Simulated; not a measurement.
# SiNH4 (doublet): one geometry, many settings at a displaced geometry (v1)

What do other methods and options give for SiNH4 (doublet) at this geometry, and how long do they take?

Computed with an electronic-structure code, Gaussian basis. Level: the settings change from run to run.

21 further runs of the same task are left out: 1 for a known fault of the program, 11 that didn't finish, 9 set aside as unsound or not needed.

### Step 1. The geometry

The geometry is a PBE0/def2-TZVP stationary point (not a proven minimum) with its atoms shifted at random (size 0.040 Å).

6 atoms, charge 0, spin multiplicity 2.

Atoms are counted from 1 here; the program's logs count them from 0.

Bond lengths: Si1–N2 1.736 Å, Si1–H3 1.462 Å, Si1–H4 1.444 Å, N2–H5 1.057 Å, N2–H6 1.030 Å. Angles: N2–Si1–H3 104.8°, N2–Si1–H4 107.6°, H3–Si1–H4 110.9°, Si1–N2–H5 122.1°, Si1–N2–H6 120.2°, H5–N2–H6 104.4°.

### Step 2. BCCD on ROHF/def2-SVP

The input, in.yaml:

```yaml
crystal:
  periodic: [false, false, false]
  atoms:
    - {symbol: Si, position_ang: [-0.087319, 0.004824, 0.602887]}
    - {symbol: N, position_ang: [0.115276, -0.011318, -1.121367]}
    - {symbol: H, position_ang: [0.629615, -1.178832, 1.074804]}
    - {symbol: H, position_ang: [0.526838, 1.212002, 1.104607]}
    - {symbol: H, position_ang: [-0.194504, -0.828716, -1.716328]}
    - {symbol: H, position_ang: [-0.130794, 0.818411, -1.679143]}
basis:
  gaussian: {orbitals: def2-SVP}
magnetization: {spin_polarized: false, initial_magnetization: 1}
correlation: {method: bccd, electrons: outside_noble_gas}
scf: {omitted_lower_state_checks: [cluster_reference]}
```

Launch:

```sh
dft run in.yaml --threads 1 --pin off --events-out ev --progress --plain --max-ram 2393MiB
```

What it wrote:

```text
Functional definition: HF
  name "HF"
  cite "Fock, Z. Phys. 61, 126 (1930) doi:10.1007/BF01340294"
  parent pbe
  exchange = exact_x
  correlation = 0
these checks for a lower state are left out or cut short: cluster_reference
516 factors; integrals over basis functions are off by at most 1.1e-3 eV
mean field evaluation 1: about -9400.8689 eV, gradient 2.6e1 eV
mean field evaluation 2: about -9400.8691 eV, gradient 2.6e1 eV
mean field evaluation 4: about -9402.7346 eV, gradient 3.0e0 eV
mean field evaluation 8: about -9402.7814 eV, gradient 4.9e-4 eV
mean field -9402.78139626 eV, -345.5458428785 hartree, gradient 2.6e-6 eV, S^2 0.750000; 0 other end points of the search recorded, 0 dependent functions left out
6 core orbitals not correlated: weight in the atoms' cores, before any rotation towards them, 1.000 or more for the frozen orbitals, at most 0.000 for the correlated occupied ones
reference -9402.78139626 eV, -345.5458428785 hartree; 7, 6 occupied and 39, 40 virtual orbitals, 516 factors
second order -7.14258280 eV of doubles, -0.02645225 eV of singles
cycle   1  -7.70772933 eV  change   -5.4e-1 eV  update   6.8e-2
cycle   2  -7.95378436 eV  change   -2.5e-1 eV  update   2.4e-2
cycle   3  -7.99700435 eV  change   -4.3e-2 eV  update   1.4e-2
cycle   4  -7.98867491 eV  change    8.3e-3 eV  update   7.0e-3
cycle   5  -7.98628312 eV  change    2.4e-3 eV  update   3.6e-3
cycle   6  -7.98503848 eV  change    1.2e-3 eV  update   1.3e-3
cycle   7  -7.98519275 eV  change   -1.5e-4 eV  update   3.5e-4
cycle   8  -7.98525545 eV  change   -6.3e-5 eV  update   1.3e-4
cycle   9  -7.98527514 eV  change   -2.0e-5 eV  update   5.4e-5
cycle  10  -7.98526208 eV  change    1.3e-5 eV  update   2.4e-5
cycle  11  -7.98526936 eV  change   -7.3e-6 eV  update   9.6e-6
Total energy: -9410.76666562 eV, -345.8392961149 hartree
Checks for a lower state left out: cluster_reference
```

Wall time 1.6 s (1 thread of Arm Neoverse V1, shared host).

From the report: correlation -7.9853 eV; largest double amplitude 0.03.

### Step 3. BCCD/cc-pVDZ

in.yaml, as its differences from that of step 2:

```diff
@@ -10,5 +10,5 @@
 basis:
-  gaussian: {orbitals: def2-SVP}
-magnetization: {spin_polarized: false, initial_magnetization: 1}
-correlation: {method: bccd, electrons: outside_noble_gas}
-scf: {omitted_lower_state_checks: [cluster_reference]}
+  gaussian: {orbitals: cc-pVDZ}
+magnetization: {spin_polarized: true, initial_magnetization: 1}
+hamiltonian: {xc: {name: B3LYP}}
+correlation: {method: bccd, electrons: valence}
```

The command is unchanged.

What it wrote, cut to the lines that bear on the results:

```text
Functional definition: B3LYP
  name "B3LYP"
  cite "Stephens, Devlin, Chabalowski & Frisch, J. Phys. Chem. 98, 11623 (1994) doi:10.1021/j100096a001"
  cite "Becke, Phys. Rev. A 38, 3098 (1988) doi:10.1103/PhysRevA.38.3098"
  cite "Lee, Yang & Parr, Phys. Rev. B 37, 785 (1988) doi:10.1103/PhysRevB.37.785"
  cite "Vosko, Wilk & Nusair, Can. J. Phys. 58, 1200 (1980) doi:10.1139/p80-159"
[...]
492 factors; integrals over basis functions are off by at most 1.3e-3 eV
[...]
mean field -9432.27579683 eV, -346.6297421072 hartree, gradient 1.4e-6 eV, S^2 0.752283; 0 other end points of the search recorded, 0 dependent functions left out
6 core orbitals not correlated: weight in the atoms' cores, before any rotation towards them, 1.000 or more for the frozen orbitals, at most 0.000 for the correlated occupied ones
reference -9406.06309659 eV, -345.6664431413 hartree; 7, 6 occupied and 39, 40 virtual orbitals, 492 factors
second order -7.51843400 eV of doubles, -0.24490489 eV of singles
cycle   1  -8.07932251 eV  change   -3.2e-1 eV  update   6.6e-2
[...]
cycle  10  -8.35062354 eV  change    7.1e-6 eV  update   1.4e-5
Total energy: -9414.41372014 eV, -345.9733228962 hartree
```

Run time: 3.1 s. Hardware: 1 thread of Arm Neoverse V1, shared host.

From the report: ⟨S²⟩ of the determinant 0.752 (pure doublet: 0.75); correlation -8.3506 eV; largest double amplitude 0.03.

### Step 4. HF/cc-pVDZ

in.yaml, as its differences from that of step 3:

```diff
@@ -11,4 +11,5 @@
   gaussian: {orbitals: cc-pVDZ}
-magnetization: {spin_polarized: true, initial_magnetization: 1}
-hamiltonian: {xc: {name: B3LYP}}
-correlation: {method: bccd, electrons: valence}
+magnetization: {spin_polarized: false, initial_magnetization: 1}
+hamiltonian: {xc: hf}
+scf: {lower_state_search: off}
+output: {orbitals: {seedname: orbitals}}
```

Same command.

What it wrote:

```text
Functional definition: HF
  name "HF"
  cite "Fock, Z. Phys. 61, 126 (1930) doi:10.1007/BF01340294"
  parent pbe
  exchange = exact_x
  correlation = 0
these checks for a lower state are left out or cut short: stability, starts, cluster_reference, orbital_swaps, neighbouring_geometries, increment
492 factors; integrals over basis functions are off by at most 1.3e-3 eV
mean field evaluation 1: about -9404.5105 eV, gradient 2.6e1 eV
mean field evaluation 2: about -9404.5129 eV, gradient 2.6e1 eV
mean field evaluation 4: about -9406.3739 eV, gradient 3.0e0 eV
mean field evaluation 8: about -9406.4253 eV, gradient 6.8e-4 eV
mean field -9406.42529963 eV, -345.6797538573 hartree, gradient 1.8e-6 eV, S^2 0.750000; 0 other end points of the search recorded, 0 dependent functions left out
reference -9406.42529963 eV, -345.6797538573 hartree; 13, 12 occupied and 39, 40 virtual orbitals, 492 factors
Total energy: -9406.42529963 eV, -345.6797538573 hartree
Checks for a lower state left out: stability, starts, cluster_reference, orbital_swaps, neighbouring_geometries, increment
```

It took 0.27 s on 1 thread of Arm Neoverse V1, shared host.

### Step 5. HF/6-31G*

in.yaml, as its differences from that of step 4:

```diff
@@ -10,6 +10,6 @@
 basis:
-  gaussian: {orbitals: cc-pVDZ}
+  gaussian: {orbitals: "6-31G*"}
 magnetization: {spin_polarized: false, initial_magnetization: 1}
 hamiltonian: {xc: hf}
-scf: {lower_state_search: off}
+accuracy: high
 output: {orbitals: {seedname: orbitals}}
```

Launched as before.

What it wrote:

```text
Functional definition: HF
  name "HF"
  cite "Fock, Z. Phys. 61, 126 (1930) doi:10.1007/BF01340294"
  parent pbe
  exchange = exact_x
  correlation = 0
904 factors; integrals over basis functions are off by at most 3.4e-9 eV
mean field evaluation 1: about -9403.8926 eV, gradient 2.7e1 eV
mean field evaluation 2: about -9403.9305 eV, gradient 2.7e1 eV
mean field evaluation 4: about -9405.7323 eV, gradient 3.0e0 eV
mean field evaluation 8: about -9405.7776 eV, gradient 1.8e-1 eV
mean field evaluation 16: about -9405.7780 eV, gradient 3.0e-8 eV
mean field -9405.77797671 eV, -345.6559651789 hartree, gradient 3.0e-8 eV, S^2 0.750000; 0 other end points of the search recorded, 0 dependent functions left out
reference -9405.77797671 eV, -345.6559651789 hartree; 13, 12 occupied and 29, 30 virtual orbitals, 904 factors
Total energy: -9405.77797671 eV, -345.6559651789 hartree
```

Run time: 0.51 s. Hardware: 1 thread of Arm Neoverse V1, shared host.

### Step 6. CCSD(T) on ROHF/cc-pVDZ

in.yaml, as its differences from that of step 5:

```diff
@@ -10,6 +10,5 @@
 basis:
-  gaussian: {orbitals: "6-31G*"}
+  gaussian: {orbitals: cc-pVDZ}
 magnetization: {spin_polarized: false, initial_magnetization: 1}
-hamiltonian: {xc: hf}
-accuracy: high
-output: {orbitals: {seedname: orbitals}}
+correlation: {method: ccsd_t, electrons: valence}
+scf: {lower_state_search: full}
```

The command is unchanged.

What it wrote, cut to the lines that bear on the results:

```text
Functional definition: HF
  name "HF"
  cite "Fock, Z. Phys. 61, 126 (1930) doi:10.1007/BF01340294"
  parent pbe
[...]
492 factors; integrals over basis functions are off by at most 1.3e-3 eV
[...]
mean field -9406.42529963 eV, -345.6797538573 hartree, gradient 1.8e-6 eV, S^2 0.750000; 5 other end points of the search recorded, 0 dependent functions left out
6 core orbitals not correlated: weight in the atoms' cores, before any rotation towards them, 1.000 or more for the frozen orbitals, at most 0.000 for the correlated occupied ones
reference -9406.42529963 eV, -345.6797538573 hartree; 7, 6 occupied and 39, 40 virtual orbitals, 492 factors
second order -7.18657171 eV of doubles, -0.02854495 eV of singles
cycle   1  -7.74747980 eV  change   -5.3e-1 eV  update   7.0e-2
[...]
cycle  11  -8.06189200 eV  change   -3.0e-6 eV  update   7.1e-6
perturbative correction -0.19739526 eV, -0.0072541422 hartree
Total energy: -9414.68458689 eV, -345.9832770659 hartree
```

Wall time 2.3 s (1 thread of Arm Neoverse V1, shared host).

From the report: correlation -8.2593 eV; T1 0.021; largest double amplitude 0.03.

### Step 7. CCSD(T) on ROHF/cc-pVDZ

in.yaml, as its differences from that of step 6:

```diff
@@ -12,3 +12,4 @@
 magnetization: {spin_polarized: false, initial_magnetization: 1}
-correlation: {method: ccsd_t, electrons: valence}
-scf: {lower_state_search: full}
+hamiltonian: {pseudopotentials: {relativity: scalar}}
+correlation: {method: ccsd_t, electrons: outside_noble_gas}
+output: {forces: true}
```

The command is unchanged.

What it wrote, cut to the lines that bear on the results:

```text
Functional definition: HF
  name "HF"
  cite "Fock, Z. Phys. 61, 126 (1930) doi:10.1007/BF01340294"
  parent pbe
[...]
492 factors; integrals over basis functions are off by at most 1.3e-3 eV
[...]
mean field -9421.92298111 eV, -346.2492831469 hartree, gradient 1.8e-6 eV, S^2 0.750000; 0 other end points of the search recorded, 0 dependent functions left out
6 core orbitals not correlated: weight in the atoms' cores, before any rotation towards them, 1.000 or more for the frozen orbitals, at most 0.000 for the correlated occupied ones
reference -9421.92298111 eV, -346.2492831469 hartree; 7, 6 occupied and 39, 40 virtual orbitals, 492 factors
second order -7.19030986 eV of doubles, -0.02874004 eV of singles
cycle   1  -7.75123030 eV  change   -5.3e-1 eV  update   7.0e-2
[...]
cycle  13  -8.06604221 eV  change    6.0e-7 eV  update   1.2e-6
perturbative correction -0.19782668 eV, -0.0072699963 hartree
[...]
Total energy: -9430.18684999 eV, -346.5529747270 hartree
Relativity: scalar
Atom 0 at    -0.087319     0.004824     0.602887 Å, force    -0.871624    -0.527905    -0.017501 eV/Å
Atom 1 at     0.115276    -0.011318    -1.121367 Å, force    -0.385228    -0.604224    -2.248773 eV/Å
Atom 2 at     0.629615    -1.178832     1.074804 Å, force     0.289835    -0.546913     0.371092 eV/Å
Atom 3 at     0.526838     1.212002     1.104607 Å, force     0.465119     0.886419     0.331660 eV/Å
Atom 4 at    -0.194504    -0.828716    -1.716328 Å, force     0.420964     0.876415     1.142835 eV/Å
Atom 5 at    -0.130794     0.818411    -1.679143 Å, force     0.080934    -0.083791     0.420687 eV/Å
Dipole moment:    -0.165758     0.020505    -0.297312 e Å
```

It took 6 s on 1 thread of Arm Neoverse V1, shared host.

From the report: correlation -8.2639 eV; T1 0.021; largest double amplitude 0.03.

### Step 8. All runs side by side

Where basis and cores are those of an earlier UCCSDT(Q)/cc-pVDZ run (-9414.7219 eV), and the state is the same kind, the miss against it is given.

| level | correlated | functions | energy (eV) | from UCCSDT(Q) (meV) | time |
| --- | --- | --- | --- | --- | --- |
| BCCD on ROHF/def2-SVP | outside noble gas | 52 | -9410.7667 |  | 1.6 s |
| BCCD/cc-pVDZ (on B3LYP orbitals) | valence | 52 | -9414.4137 | 308.1 | 3.1 s |
| HF/cc-pVDZ |  | 52 | -9406.4253 | 8296.6 | 0.27 s |
| HF/6-31G* |  | 42 | -9405.7780 |  | 0.51 s |
| CCSD(T) on ROHF/cc-pVDZ | valence | 52 | -9414.6846 | 37.3 | 2.3 s |
| CCSD(T) on ROHF/cc-pVDZ (relativity set) | outside noble gas | 52 | -9430.1868 |  | 6 s |

### Step 9. Summary of results

```
quantity                                          value
    runs                                              6
quickest                             HF/cc-pVDZ, 0.27 s
 slowest  CCSD(T) on ROHF/cc-pVDZ (relativity set), 6 s
```

**Reading.** Total energies in different bases, with other cores or another treatment of relativity can't be set against each other. CCSD(T) on ROHF/cc-pVDZ (relativity set) took 22 times as long as HF/cc-pVDZ; the jobs differ in more than the method. Among the correlated runs with a miss given, it spans +37 to +308 meV. Hartree-Fock, CASSCF and CASCI lack dynamic correlation by design. Cores frozen from Kohn-Sham orbitals shift the total energy.
